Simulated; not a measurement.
# B₃+ (quintet): one geometry, many settings

What do other methods and options give for B₃+ (quintet) at this geometry, and how long do they take?

Computed with an electronic-structure code, Gaussian basis. Level: the settings change from run to run.

19 further runs of the same task are left out: 9 that didn't finish, 10 set aside as unsound or not needed. Runs told in other sessions of the task aren't counted.

## Step 1: The geometry

The geometry is a PBE0/def2-TZVP stationary point (not a proven minimum) of the parent state, kept for this charge and spin.

3 atoms, charge 1, spin multiplicity 5.

Atoms are counted from 1 here; the program's logs count them from 0.

Bond lengths: B1–B2 1.522 Å, B2–B3 1.522 Å. Angles: B1–B2–B3 180.0°.

## Step 2: CCSD on UHF/cc-pVDZ

File in.yaml:

```yaml
crystal:
  periodic: [false, false, false]
  atoms:
    - {symbol: B, position_ang: [0.000000, 0.000000, 1.521500]}
    - {symbol: B, position_ang: [0.000000, 0.000000, 0.000000]}
    - {symbol: B, position_ang: [0.000000, 0.000000, -1.521500]}
basis:
  gaussian: {orbitals: cc-pVDZ, fitting: {mean_field: def2-universal-jkfit}}
total_charge: 1
magnetization: {spin_polarized: true, initial_magnetization: 4}
correlation: {method: ccsd, electrons: outside_noble_gas, diis_vectors: 12}
```

The run is started by

```console
$ dft run in.yaml --threads 1 --pin off --events-out ev --progress --plain --max-ram 2393MiB
```

Output:

```text
Functional definition: HF
  name "HF"
  cite "Fock, Z. Phys. 61, 126 (1930) doi:10.1007/BF01340294"
  parent pbe
  exchange = exact_x
  correlation = 0
225 factors; integrals over basis functions are off by at most 3.8e-2 eV
mean field evaluation 1: about -1998.5740 eV, gradient 1.4e1 eV
mean field evaluation 2: about -2000.2050 eV, gradient 4.3e0 eV
mean field evaluation 4: about -2000.4957 eV, gradient 4.5e-1 eV
mean field evaluation 8: about -1998.5740 eV, gradient 1.4e1 eV
mean field evaluation 16: about -2000.4961 eV, gradient 2.4e-1 eV
mean field evaluation 32: about -1996.9060 eV, gradient 3.5e-2 eV
mean field evaluation 64: about -1996.9058 eV, gradient 9.4e-2 eV
mean field -2000.50029901 eV, -73.5170300009 hartree, gradient 3.3e-7 eV, S^2 6.008434; 3 other end points of the search recorded, 0 dependent functions left out
determinant -2000.50029901 eV, -73.5170300009 hartree, with singles and doubles -2004.39226363 eV, -73.6600570624 hartree
determinant -1998.56918337 eV, -73.4460628099 hartree, with singles and doubles -2001.88971875 eV, -73.5680902345 hartree
3 core orbitals not correlated: weight in the atoms' cores, before any rotation towards them, 1.000 or more for the frozen orbitals, at most 0.000 for the correlated occupied ones
reference -2000.50029901 eV, -73.5170300009 hartree; 6, 2 occupied and 33, 37 virtual orbitals, 225 factors
second order -3.05756595 eV of doubles, -0.00000000 eV of singles
cycle   1  -3.89233342 eV  change   -3.7e-4 eV  update   6.1e-4
cycle   2  -3.89283371 eV  change   -5.0e-4 eV  update   4.0e-4
cycle   3  -3.89285526 eV  change   -2.2e-5 eV  update   1.0e-4
cycle   4  -3.89284803 eV  change    7.2e-6 eV  update   3.8e-5
cycle   5  -3.89289297 eV  change   -4.5e-5 eV  update   1.1e-5
cycle   6  -3.89291655 eV  change   -2.4e-5 eV  update   4.1e-6
cycle   7  -3.89291816 eV  change   -1.6e-6 eV  update   8.3e-7
Total energy: -2004.39321717 eV, -73.6600921044 hartree
```

It took 0.96 s on 1 thread of Arm Neoverse V1, shared host.

From the report: ⟨S²⟩ of the determinant 6.008 (pure quintet: 6.00); correlation -3.8929 eV; T1 0.023; largest double amplitude 0.11.

## Step 3: CASSCF(6,5)/cc-pVDZ

File in.yaml:

```yaml
crystal:
  periodic: [false, false, false]
  atoms:
    - {symbol: B, position_ang: [0.000000, 0.000000, 1.521500]}
    - {symbol: B, position_ang: [0.000000, 0.000000, 0.000000]}
    - {symbol: B, position_ang: [0.000000, 0.000000, -1.521500]}
basis:
  gaussian: {orbitals: cc-pVDZ}
total_charge: 1
magnetization: {spin_polarized: false, initial_magnetization: 4}
correlation: {active_space: {window: {electrons: 6, orbitals: 5}}}
scf: {lower_state_search: off}
```

Launched as before.

Output:

```text
Functional definition: HF
  name "HF"
  cite "Fock, Z. Phys. 61, 126 (1930) doi:10.1007/BF01340294"
  parent pbe
  exchange = exact_x
  correlation = 0
these checks for a lower state are left out or cut short: stability, starts, cluster_reference, orbital_swaps, neighbouring_geometries, increment
399 factors; integrals over basis functions are off by at most 1.2e-3 eV
mean field evaluation 1: about -1998.7000 eV, gradient 1.3e1 eV
mean field evaluation 2: about -1998.7035 eV, gradient 1.3e1 eV
mean field evaluation 4: about -2000.3626 eV, gradient 2.1e0 eV
mean field evaluation 8: about -2000.4173 eV, gradient 5.1e-4 eV
mean field -2000.41733026 eV, -73.5139809553 hartree, gradient 9.0e-7 eV, S^2 6.000000; 0 other end points of the search recorded, 0 dependent functions left out
reference -2000.41733026 eV, -73.5139809553 hartree; 9, 5 occupied and 33, 37 virtual orbitals, 399 factors
state -2000.41733026 eV, -73.5139809553 hartree
Total energy: -2000.41733026 eV, -73.5139809553 hartree
Checks for a lower state left out: stability, starts, cluster_reference, orbital_swaps, neighbouring_geometries, increment
```

Run time: 0.15 s. Hardware: 1 thread of Arm Neoverse V1, shared host.

From the report: 5 determinants; active occupations 2.00, 1.00, 1.00, 1.00, 1.00. With so small a space the active step adds no correlation: the energy is the mean field's.

## Step 4: NEVPT2(4,7)/cc-pVDZ

in.yaml, as its differences from that of step 3:

```diff
@@ -10,3 +10,4 @@
 magnetization: {spin_polarized: false, initial_magnetization: 4}
-correlation: {active_space: {window: {electrons: 6, orbitals: 5}}}
-scf: {lower_state_search: off}
+correlation: {method: sc_nevpt2, electrons: outside_noble_gas, active_space: {window: {electrons: 4, orbitals: 7}}}
+scf: {lower_state_search: light}
+output: {forces: true}
```

Launched as before.

Output:

```text
Functional definition: HF
  name "HF"
  cite "Fock, Z. Phys. 61, 126 (1930) doi:10.1007/BF01340294"
  parent pbe
  exchange = exact_x
  correlation = 0
399 factors; integrals over basis functions are off by at most 1.2e-3 eV
mean field evaluation 1: about -1998.7000 eV, gradient 1.3e1 eV
mean field evaluation 2: about -1998.7035 eV, gradient 1.3e1 eV
mean field evaluation 4: about -2000.3626 eV, gradient 2.1e0 eV
mean field evaluation 8: about -2000.4173 eV, gradient 5.1e-4 eV
mean field evaluation 16: about -1999.4295 eV, gradient 5.9e0 eV
mean field -2000.41733026 eV, -73.5139809553 hartree, gradient 9.0e-7 eV, S^2 6.000000; 2 other end points of the search recorded, 0 dependent functions left out
reference -2000.41733026 eV, -73.5139809553 hartree; 9, 5 occupied and 33, 37 virtual orbitals, 399 factors
state -2000.81041132 eV, -73.5284264180 hartree
state -2000.81041132 eV, -73.5284264180 hartree; corrected -2003.73985034 eV, -73.6360813162 hartree
the calculation of the forces begins
Total energy: -2003.73985034 eV, -73.6360813162 hartree
Atom 0 at     0.000000     0.000000     1.521500 Å, force    -0.000000     0.000000     2.628266 eV/Å
Atom 1 at     0.000000     0.000000     0.000000 Å, force     0.000000    -0.000000     0.000002 eV/Å
Atom 2 at     0.000000     0.000000    -1.521500 Å, force    -0.000000    -0.000000    -2.628267 eV/Å
Dipole moment:    -0.000000     0.000000    -0.000000 e Å
```

Run time: 1.1 s. Hardware: 1 thread of Arm Neoverse V1, shared host.

From the report: 12 determinants; active occupations 1.00, 1.00, 0.97, 0.97, 0.03, 0.03, 0.00.

## Step 5: HF (UHF)/cc-pVDZ

File in.yaml:

```yaml
crystal:
  periodic: [false, false, false]
  atoms:
    - {symbol: B, position_ang: [0.000000, 0.000000, 1.521500]}
    - {symbol: B, position_ang: [0.000000, 0.000000, 0.000000]}
    - {symbol: B, position_ang: [0.000000, 0.000000, -1.521500]}
basis:
  gaussian: {orbitals: cc-pVDZ}
total_charge: 1
magnetization: {spin_polarized: true, initial_magnetization: 4}
hamiltonian: {xc: hf}
accuracy: high
output: {forces: true, orbitals: {seedname: orbitals}}
```

Same command.

Output:

```text
Functional definition: HF
  name "HF"
  cite "Fock, Z. Phys. 61, 126 (1930) doi:10.1007/BF01340294"
  parent pbe
  exchange = exact_x
  correlation = 0
817 factors; integrals over basis functions are off by at most 1.8e-9 eV
mean field evaluation 1: about -1998.5720 eV, gradient 1.4e1 eV
mean field evaluation 2: about -1998.5756 eV, gradient 1.4e1 eV
mean field evaluation 4: about -2000.4398 eV, gradient 1.9e0 eV
mean field evaluation 8: about -2000.5005 eV, gradient 4.7e-2 eV
mean field evaluation 16: about -2000.2270 eV, gradient 1.4e0 eV
mean field evaluation 32: about -1998.5720 eV, gradient 1.4e1 eV
mean field -2000.50057302 eV, -73.5170400706 hartree, gradient 3.7e-8 eV, S^2 6.008434; 0 other end points of the search recorded, 0 dependent functions left out
the calculation of the forces begins
reference -2000.50057302 eV, -73.5170400706 hartree; 9, 5 occupied and 33, 37 virtual orbitals, 817 factors
Total energy: -2000.50057302 eV, -73.5170400706 hartree
Atom 0 at     0.000000     0.000000     1.521500 Å, force     0.000000    -0.000000     2.106914 eV/Å
Atom 1 at     0.000000     0.000000     0.000000 Å, force    -0.000000     0.000000     0.000000 eV/Å
Atom 2 at     0.000000     0.000000    -1.521500 Å, force    -0.000000     0.000000    -2.106914 eV/Å
Dipole moment:     0.000000     0.000000     0.000000 e Å
```

It took 0.69 s on 1 thread of Arm Neoverse V1, shared host.

From the report: ⟨S²⟩ of the determinant 6.008 (pure quintet: 6.00).

## Step 6: BCCD/6-31++G**

File in.yaml:

```yaml
crystal:
  periodic: [false, false, false]
  atoms:
    - {symbol: B, position_ang: [0.000000, 0.000000, 1.521500]}
    - {symbol: B, position_ang: [0.000000, 0.000000, 0.000000]}
    - {symbol: B, position_ang: [0.000000, 0.000000, -1.521500]}
basis:
  gaussian: {orbitals: "6-31++G**"}
total_charge: 1
magnetization: {spin_polarized: true, initial_magnetization: 4}
hamiltonian: {xc: {name: B3LYP}}
correlation: {method: bccd, electrons: outside_noble_gas, diis_vectors: 12}
```

Launched as before.

Output:

```text
Functional definition: B3LYP
  name "B3LYP"
  cite "Stephens, Devlin, Chabalowski & Frisch, J. Phys. Chem. 98, 11623 (1994) doi:10.1021/j100096a001"
  cite "Becke, Phys. Rev. A 38, 3098 (1988) doi:10.1103/PhysRevA.38.3098"
  cite "Lee, Yang & Parr, Phys. Rev. B 37, 785 (1988) doi:10.1103/PhysRevB.37.785"
  cite "Vosko, Wilk & Nusair, Can. J. Phys. 58, 1200 (1980) doi:10.1139/p80-159"
  parameter a0 = 0.2
  parameter ax = 0.72
  parameter ac = 0.81
  exchange = (1 - a0 - ax)*slater_x + ax*b88_x + a0*exact_x
  correlation = (1 - ac)*vwn_rpa_c + ac*lyp_c
493 factors; integrals over basis functions are off by at most 1.0e-3 eV
mean field evaluation 1: about -2006.9892 eV, gradient 2.5e1 eV
mean field evaluation 2: about -2006.9878 eV, gradient 2.5e1 eV
mean field evaluation 4: about -2011.3675 eV, gradient 2.0e0 eV
mean field evaluation 8: about -2011.3928 eV, gradient 4.6e-2 eV
mean field evaluation 16: about -2011.3928 eV, gradient 2.5e-6 eV
mean field -2011.39283302 eV, -73.9173232423 hartree, gradient 2.5e-6 eV, S^2 6.002161; 0 other end points of the search recorded, 0 dependent functions left out
3 core orbitals not correlated: weight in the atoms' cores, before any rotation towards them, 1.000 or more for the frozen orbitals, at most 0.000 for the correlated occupied ones
reference -2000.06559925 eV, -73.5010550792 hartree; 6, 2 occupied and 48, 52 virtual orbitals, 493 factors
second order -3.57043980 eV of doubles, -0.20601604 eV of singles
cycle   1  -4.15836893 eV  change   -3.8e-1 eV  update   5.6e-2
cycle   2  -4.31856708 eV  change   -1.6e-1 eV  update   2.2e-2
cycle   3  -4.35140261 eV  change   -3.3e-2 eV  update   1.1e-2
cycle   4  -4.35715099 eV  change   -5.7e-3 eV  update   5.1e-3
cycle   5  -4.35829535 eV  change   -1.1e-3 eV  update   1.9e-3
cycle   6  -4.35869478 eV  change   -4.0e-4 eV  update   7.6e-4
cycle   7  -4.35863346 eV  change    6.1e-5 eV  update   2.7e-4
cycle   8  -4.35870156 eV  change   -6.8e-5 eV  update   7.4e-5
cycle   9  -4.35868374 eV  change    1.8e-5 eV  update   2.2e-5
cycle  10  -4.35868639 eV  change   -2.7e-6 eV  update   5.7e-6
Total energy: -2004.42428564 eV, -73.6612338498 hartree
```

It took 2.8 s on 1 thread of Arm Neoverse V1, shared host.

From the report: ⟨S²⟩ of the determinant 6.002 (pure quintet: 6.00); correlation -4.3587 eV; largest double amplitude 0.11.

## Step 7: CASSCF(6,8)/cc-pVDZ

File in.yaml:

```yaml
crystal:
  periodic: [false, false, false]
  atoms:
    - {symbol: B, position_ang: [0.000000, 0.000000, 1.521500]}
    - {symbol: B, position_ang: [0.000000, 0.000000, 0.000000]}
    - {symbol: B, position_ang: [0.000000, 0.000000, -1.521500]}
basis:
  gaussian: {orbitals: cc-pVDZ, fitting: {mean_field: def2-universal-jkfit}}
total_charge: 1
magnetization: {spin_polarized: false, initial_magnetization: 4}
correlation: {active_space: {window: {electrons: 6, orbitals: 8}, states: [{multiplicity: 5, weights: [0.5, 0.5, 1, 1]}], root: 0}}
accuracy: high
output: {forces: true}
```

Same command.

Output:

```text
Functional definition: HF
  name "HF"
  cite "Fock, Z. Phys. 61, 126 (1930) doi:10.1007/BF01340294"
  parent pbe
  exchange = exact_x
  correlation = 0
225 factors; integrals over basis functions are off by at most 3.8e-2 eV
mean field evaluation 1: about -1998.7027 eV, gradient 1.3e1 eV
mean field evaluation 2: about -2000.1259 eV, gradient 4.4e0 eV
mean field evaluation 4: about -2000.4146 eV, gradient 3.7e-1 eV
mean field evaluation 8: about -1999.4297 eV, gradient 5.9e0 eV
mean field -2000.41706366 eV, -73.5139711580 hartree, gradient 2.4e-8 eV, S^2 6.000000; 2 other end points of the search recorded, 0 dependent functions left out
reference -2000.41706366 eV, -73.5139711580 hartree; 9, 5 occupied and 33, 37 virtual orbitals, 225 factors
state -2001.07780248 eV, -73.5382528620 hartree
state -1998.90815334 eV, -73.4585197265 hartree
state -1998.90815334 eV, -73.4585197265 hartree
state -1998.82852007 eV, -73.4555932579 hartree
an earlier search ended where averaged states of different weights were degenerate, so these states were given the mean of their weights and the orbitals were optimised with it
the calculation of the forces begins
WARN: the results are in doubt because the forces break the atoms' symmetry
Total energy: -2001.07780248 eV, -73.5382528620 hartree
Atom 0 at     0.000000     0.000000     1.521500 Å, force    -0.000000    -0.000000     3.059555 eV/Å
Atom 1 at     0.000000     0.000000     0.000000 Å, force     0.000000    -0.000000    -1.485788 eV/Å
Atom 2 at     0.000000     0.000000    -1.521500 Å, force    -0.000000     0.000000    -1.573767 eV/Å
Dipole moment:    -0.000000    -0.000000    -0.036634 e Å
In doubt: the forces break the atoms' symmetry
```

Run time: 4.2 s. Hardware: 1 thread of Arm Neoverse V1, shared host.

From the report: 448 determinants; active occupations (of the averaged states) 1.98, 1.00, 1.00, 0.58, 0.58, 0.43, 0.43, 0.01. Mind the lines of doubt at the end of the log.

## Step 8: The runs in one table

Where basis and cores are those of an earlier UCCSDT(Q)/cc-pVDZ run (-2004.6327 eV), and the records show the same count of frozen orbitals and kind of state, the miss against it is given; a blank cell means that this couldn't be shown. † marks a result that the program doubts.

| level | correlated | functions | energy (eV) | from UCCSDT(Q) (meV) | time |
| --- | --- | --- | --- | --- | --- |
| CCSD on UHF/cc-pVDZ | outside noble gas | 42 | -2004.3932 | 239.5 | 0.96 s |
| CASSCF(6,5)/cc-pVDZ |  | 42 | -2000.4173 | 4215.4 | 0.15 s |
| NEVPT2(4,7)/cc-pVDZ | outside noble gas | 42 | -2003.7399 | 892.9 | 1.1 s |
| HF (UHF)/cc-pVDZ |  | 42 | -2000.5006 | 4132.1 | 0.69 s |
| BCCD/6-31++G** (on B3LYP orbitals) | outside noble gas | 57 | -2004.4243 |  | 2.8 s |
| CASSCF(6,8)/cc-pVDZ (lowest root of an average) † |  | 42 | -2001.0778 |  | 4.2 s |

## Step 9: Summary of results

```
quantity                                                     value
    runs                                                         6
quickest                               CASSCF(6,5)/cc-pVDZ, 0.15 s
 slowest  CASSCF(6,8)/cc-pVDZ (lowest root of an average) †, 4.2 s
```

**Reading.** Total energies in different bases, with other cores or another treatment of relativity can't be set against each other. CASSCF(6,8)/cc-pVDZ (lowest root of an average) † took 28 times as long as CASSCF(6,5)/cc-pVDZ; the jobs differ in more than the method. Among the correlated runs with a miss given, it spans +239 to +893 meV. Hartree-Fock, CASSCF and CASCI lack dynamic correlation by design.
